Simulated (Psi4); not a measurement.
**TPSSh/def2-SVP run of C6H6 (fulvene)**

Aim: the vertical singlet–triplet gap of C6H6 (fulvene) at TPSSh/def2-SVP, from 2 runs. Input form: a Python script.

The calculation is run with Psi4 1.11.

3 further runs of the same task are left out: 2 that didn't finish, 1 set aside as unsound or not needed.

**Measured values to compare with.**

From NIST CCCBDB, for the gas: dipole moment 0.42 D.

How close the calculation comes is told below.

### Step 1. Starting point

C6H6: 12 atoms, total charge 0, spin state singlet. As SMILES, `C=C1C=CC=C1`. The coordinates come from a PBE0-D4/def2-TZVP relaxation.

Bond lengths: C1–C2 1.336 Å, C2–C3 1.465 Å, C3–C4 1.346 Å, C4–C5 1.466 Å, C2–C6 1.465 Å, C5–C6 1.346 Å, C1–H7 1.084 Å, C1–H8 1.084 Å, C3–H9 1.081 Å, C4–H10 1.082 Å, C5–H11 1.082 Å, C6–H12 1.081 Å. Some angles: C1–C2–C3 126.8°, C1–C2–C6 126.8°, C3–C2–C6 106.3°, C2–C3–C4 107.8°, C3–C4–C5 109.0°, C4–C5–C6 109.0°, C2–C6–C5 107.8°, C2–C1–H7 121.3°, C2–C1–H8 121.3°, C2–C3–H9 124.6°.

### Step 2. The energy at TPSSh/def2-SVP

Input file c6h6.py:

```python
import psi4

psi4.set_memory('1600 MB')
psi4.set_num_threads(1)
psi4.core.set_output_file('c6h6.out', False)

m = psi4.geometry("""
C     -1.54598494    -3.01902646     1.71322570
C     -0.51003708    -1.01629471     0.57731133
C      1.23380219     0.81333812     1.70566680
C      1.82320777     2.52750869    -0.07880158
C      0.49416338     1.88481284    -2.42395170
C     -0.89119484    -0.21429494    -2.04411675
H     -2.82211699    -4.27040310     0.71148189
H     -1.14404020    -3.45857675     3.67381656
H      1.89426147     0.74568593     3.63658895
H      3.07061598     4.13150823     0.14475302
H      0.62965674     2.95099632    -4.16287768
H     -2.08701353    -1.17956705    -3.38884586
units au
symmetry c1
no_reorient
no_com
""")

psi4.set_options({
    'basis': 'def2-SVP',
    'puream': True,
    'e_convergence': 1e-09,
    'd_convergence': 1e-08,
    'scf_type': 'pk',
    'dft_radial_points': 99,
    'dft_spherical_points': 590,
})

e_tot, wfn = psi4.energy("TPSSH", return_wfn=True)
psi4.oeprop(wfn, "MULLIKEN_CHARGES", "DIPOLE", "WIBERG_LOWDIN_INDICES")
print('E =', round(e_tot, 9))
for k, v in sorted(psi4.core.scalar_variables().items()):
    print(f'{k:45s} {v:18.10f}')
```

Launch:

```console
$ python c6h6.py
```

c6h6.out:

```text
[...]
  Running in c1 symmetry.
[...]
  Nuclear repulsion =  201.663546934606927
[...]
  Multiplicity = 1
[...]
  Nalpha       = 21
  Nbeta        = 21
[...]
    Number of basis functions: 114
[...]
   @RKS iter   1:  -231.65061751646823    1.36405e-02   7.02385e-03 ADIIS/DIIS
[...]
   @RKS iter  13:  -232.04901318793642   -3.69482e-13   4.01952e-10 DIIS
[...]
    Orbital Energies [Eh]
    ---------------------
    Doubly Occupied:
       1A    -10.144915     2A    -10.133496     3A    -10.121513
       4A    -10.121393     5A    -10.114797     6A    -10.114790
       7A     -0.838573     8A     -0.731597     9A     -0.679728
      10A     -0.607566    11A     -0.521085    12A     -0.509118
      13A     -0.484477    14A     -0.424514    15A     -0.381780
      16A     -0.374565    17A     -0.358671    18A     -0.350366
      19A     -0.328996    20A     -0.251191    21A     -0.208515
[...]
  @RKS Final Energy:  -232.04901318793642
   => Energetics <=
    Nuclear Repulsion Energy =            201.6635469346069272
    One-Electron Energy =                -710.2208916488004888
    Two-Electron Energy =                 307.9678637215773165
    DFT Exchange-Correlation Energy =     -31.4595321953201825
    Empirical Dispersion Energy =           0.0000000000000000
    VV10 Nonlocal Energy =                  0.0000000000000000
    Total Energy =                       -232.0490131879364242
[...]
 Multipole Moments:
 ------------------------------------------------------------------------------------
     Multipole            Electronic (a.u.)      Nuclear  (a.u.)        Total (a.u.)
 ------------------------------------------------------------------------------------
 L = 1.  Multiply by 2.5417464519 to convert [e a0] to [Debye]
 Dipole X            :         -3.2718053            3.1651023           -0.1067029
 Dipole Y            :         -4.9823312            4.7759048           -0.2064264
 Dipole Z            :          2.8060941           -2.6890803            0.1170138
 Magnitude           :                                                    0.2601723
[...]
  Mulliken Charges: (a.u.)
   Center  Symbol    Alpha    Beta     Spin     Total
       1     C     3.00593  3.00593  0.00000 -0.01186
       2     C     3.02570  3.02570  0.00000 -0.05141
       3     C     2.99837  2.99837  0.00000  0.00326
       4     C     3.00444  3.00444  0.00000 -0.00888
       5     C     3.00444  3.00444  0.00000 -0.00888
       6     C     2.99839  2.99839  0.00000  0.00322
       7     H     0.48046  0.48046  0.00000  0.03908
       8     H     0.48044  0.48044  0.00000  0.03912
       9     H     0.50228  0.50228  0.00000 -0.00456
      10     H     0.49864  0.49864  0.00000  0.00271
      11     H     0.49864  0.49864  0.00000  0.00272
[...]
```

On the terminal:

```text
E = -232.049013188
CURRENT ENERGY                                   -232.0490131879
CURRENT REFERENCE ENERGY                         -232.0490131879
DD SOLVATION ENERGY                                 0.0000000000
DFT FUNCTIONAL TOTAL ENERGY                      -232.0490131879
DFT TOTAL ENERGY                                 -232.0490131879
DFT VV10 ENERGY                                     0.0000000000
DFT XC ENERGY                                     -31.4595321953
GRID ELECTRONS ALPHA                               20.9999993714
GRID ELECTRONS BETA                                20.9999993714
GRID ELECTRONS TOTAL                               41.9999987428
NUCLEAR REPULSION ENERGY                          201.6635469346
ONE-ELECTRON ENERGY                              -710.2208916488
PCM POLARIZATION ENERGY                             0.0000000000
PE ENERGY                                           0.0000000000
SCF ITERATION ENERGY                             -232.0490131879
SCF ITERATIONS                                     13.0000000000
SCF TOTAL ENERGY                                 -232.0490131879
TWO-ELECTRON ENERGY                               307.9678637216
XC GRID RADIAL POINTS                              99.0000000000
XC GRID SPHERICAL POINTS                          590.0000000000
XC GRID TOTAL POINTS                           653121.0000000000
```

Run time: 1.9 min. Hardware: 1 thread of AMD EPYC 7R43 (Zen 3), shared host; peak memory 0.7 GiB.

### Step 3. The triplet: energy and gradient at UTPSSh/def2-SVP

Input file c6h6.py:

```python
import psi4

psi4.set_memory('1600 MB')
psi4.set_num_threads(1)
psi4.set_output_file('psi4.out', False)

geom = psi4.geometry("""
0 3
C     -0.818100    -1.597600     0.906600
C     -0.269900    -0.537800     0.305500
C      0.652900     0.430400     0.902600
C      0.964800     1.337500    -0.041700
C      0.261500     0.997400    -1.282700
C     -0.471600    -0.113400    -1.081700
H     -1.493400    -2.259800     0.376500
H     -0.605400    -1.830200     1.944100
H      1.002400     0.394600     1.924400
H      1.624900     2.186300     0.076600
H      0.333200     1.561600    -2.202900
H     -1.104400    -0.624200    -1.793300
units angstrom
symmetry c1
""")

options = {'reference': 'uks', 'puream': True, 'e_convergence': 1e-09, 'd_convergence': 1e-08, 'scf_type': 'pk', 'dft_radial_points': 99, 'dft_spherical_points': 590, 'maxiter': 200}
psi4.set_options(options)

e_tot, wfn = psi4.gradient("tpssh/def2-SVP", return_wfn=True)
psi4.oeprop(wfn, "DIPOLE", "MULLIKEN_CHARGES", "LOWDIN_CHARGES")
print('gradient / Eh bohr^-1')
print(e_tot.np.round(6))
print(f'energy = {wfn.energy():.10f} Eh')
for k, v in sorted(psi4.core.scalar_variables().items()):
    print(f'{k:45s} {v:18.10f}')
```

Launch:

```console
$ python c6h6.py
```

psi4.out:

```text
[...]
  Running in c1 symmetry.
[...]
  Nuclear repulsion =  201.663546874712381
[...]
  Multiplicity = 3
[...]
  Nalpha       = 22
  Nbeta        = 20
[...]
    Number of basis functions: 114
[...]
   @UKS iter   1:  -231.56702895716029    9.72291e-02   7.00056e-03 DIIS/ADIIS
[...]
   @UKS iter  17:  -231.96555518758123   -1.05160e-12   3.53679e-09 DIIS
[...]
   @S^2 Observed:                2.023014208E+00
[...]
    Orbital Energies [Eh]
    ---------------------
    Alpha Occupied:
       1A    -10.145911     2A    -10.145904     3A    -10.136074
       4A    -10.135945     5A    -10.115796     6A    -10.098379
       7A     -0.859098     8A     -0.720003     9A     -0.715465
      10A     -0.607858    11A     -0.534445    12A     -0.530763
      13A     -0.476045    14A     -0.409390    15A     -0.403200
      16A     -0.389632    17A     -0.377034    18A     -0.358727
      19A     -0.327452    20A     -0.262774    21A     -0.257930
      22A     -0.127918
    Alpha Virtual:
      23A      0.025693    24A      0.072064    25A      0.074308
[...]
  @UKS Final Energy:  -231.96555518758123
   => Energetics <=
    Nuclear Repulsion Energy =            201.6635468747123809
    One-Electron Energy =                -709.9857959115653330
    Two-Electron Energy =                 307.8505022107186733
    DFT Exchange-Correlation Energy =     -31.4938083614469591
    Empirical Dispersion Energy =           0.0000000000000000
    VV10 Nonlocal Energy =                  0.0000000000000000
    Total Energy =                       -231.9655551875812307
[...]
  -Total Gradient:
     Atom            X                  Y                   Z
    ------   -----------------  -----------------  -----------------
       1        0.020464739442     0.039577019819    -0.022497615051
       2       -0.015079539540    -0.029063470760     0.016447564021
       3        0.039111343498     0.072385565696    -0.036699534947
       4        0.003065072978    -0.056175725607     0.119337705731
       5       -0.082768254325    -0.097710742000    -0.032036235325
       6        0.034893728351     0.070376647545    -0.044188934732
       7        0.003766586446     0.004102337965     0.002122138799
       8       -0.000595555408     0.001972340497    -0.005517761259
       9       -0.001932718908     0.000699624701    -0.006630551501
      10       -0.003473356529    -0.005352500134     0.001130540982
      11       -0.001592862895    -0.004436058744     0.004421113744
      12        0.004141786858     0.003626852239     0.004110517875
[...]
 Multipole Moments:
 ------------------------------------------------------------------------------------
     Multipole            Electronic (a.u.)      Nuclear  (a.u.)        Total (a.u.)
 ------------------------------------------------------------------------------------
 L = 1.  Multiply by 2.5417464519 to convert [e a0] to [Debye]
 Dipole X            :          0.6557024           -0.4862972            0.1694052
 Dipole Y            :          1.2680981           -0.9411144            0.3269837
 Dipole Z            :         -0.7190175            0.5334308           -0.1855868
 Magnitude           :                                                    0.4123820
[...]
  Mulliken Charges: (a.u.)
   Center  Symbol    Alpha    Beta     Spin     Total
       1     C     3.37353  2.71375  0.65978 -0.08728
       2     C     2.89044  3.20015 -0.30972 -0.09059
       3     C     3.31219  2.61467  0.69752  0.07314
       4     C     3.11527  2.90623  0.20904 -0.02150
       5     C     3.11534  2.90615  0.20918 -0.02149
       6     C     3.31215  2.61476  0.69739  0.07309
       7     H     0.47679  0.51126 -0.03448  0.01195
       8     H     0.47677  0.51124 -0.03448  0.01199
       9     H     0.47649  0.50921 -0.03272  0.01431
      10     H     0.48730  0.50170 -0.01441  0.01100
      11     H     0.48728  0.50170 -0.01441  0.01102
[...]
```

On the terminal:

```text
gradient / Eh bohr^-1
[[ 0.020465  0.039577 -0.022498]
 [-0.01508  -0.029063  0.016448]
 [ 0.039111  0.072386 -0.0367  ]
 [ 0.003065 -0.056176  0.119338]
 [-0.082768 -0.097711 -0.032036]
 [ 0.034894  0.070377 -0.044189]
 [ 0.003767  0.004102  0.002122]
 [-0.000596  0.001972 -0.005518]
 [-0.001933  0.0007   -0.006631]
 [-0.003473 -0.005353  0.001131]
 [-0.001593 -0.004436  0.004421]
 [ 0.004142  0.003627  0.004111]]
energy = -231.9655551876 Eh
CURRENT ENERGY                                   -231.9655551876
CURRENT REFERENCE ENERGY                         -231.9655551876
DD SOLVATION ENERGY                                 0.0000000000
DFT FUNCTIONAL TOTAL ENERGY                      -231.9655551876
DFT TOTAL ENERGY                                 -231.9655551876
DFT VV10 ENERGY                                     0.0000000000
DFT XC ENERGY                                     -31.4938083614
GRID ELECTRONS ALPHA                               21.9999994605
GRID ELECTRONS BETA                                19.9999991860
GRID ELECTRONS TOTAL                               41.9999986465
NUCLEAR REPULSION ENERGY                          201.6635468747
ONE-ELECTRON ENERGY                              -709.9857959116
PCM POLARIZATION ENERGY                             0.0000000000
PE ENERGY                                           0.0000000000
SCF ITERATION ENERGY                             -231.9655551876
SCF ITERATIONS                                     17.0000000000
SCF TOTAL ENERGY                                 -231.9655551876
TWO-ELECTRON ENERGY                               307.8505022107
XC GRID RADIAL POINTS                              99.0000000000
XC GRID SPHERICAL POINTS                          590.0000000000
XC GRID TOTAL POINTS                           653121.0000000000
```

It took 4.2 min on 1 thread of AMD EPYC 7R43 (Zen 3), shared host; peak memory 0.7 GiB.

### Step 4. Summary of results

Level: TPSSh/def2-SVP.

```
                                        quantity          value
                           singlet: total energy  -232.04901 Eh
                          singlet: dipole moment         0.66 D
                            singlet: HOMO energy       -5.67 eV
                            singlet: LUMO energy       -2.20 eV
                          singlet: HOMO–LUMO gap        3.48 eV
                           triplet: total energy  -231.96556 Eh
                          triplet: dipole moment         1.05 D
     triplet: HOMO energy (highest over α and β)       -3.48 eV
                                   triplet: ⟨S²⟩          2.023
               triplet: largest force on an atom     6.788 eV/Å
vertical energy of the triplet above the singlet       2.271 eV
```

**Reading.** At this shape the triplet lies 2.27 eV (52 kcal/mol) above the singlet. At TPSSh/def2-SVP: The measured dipole moment is 0.42 D (NIST CCCBDB); the computed value is 0.24 D (57 %) too high. Mulliken charges (triplet) run from -0.09 on C2 to +0.07 on C3; they depend strongly on the basis.
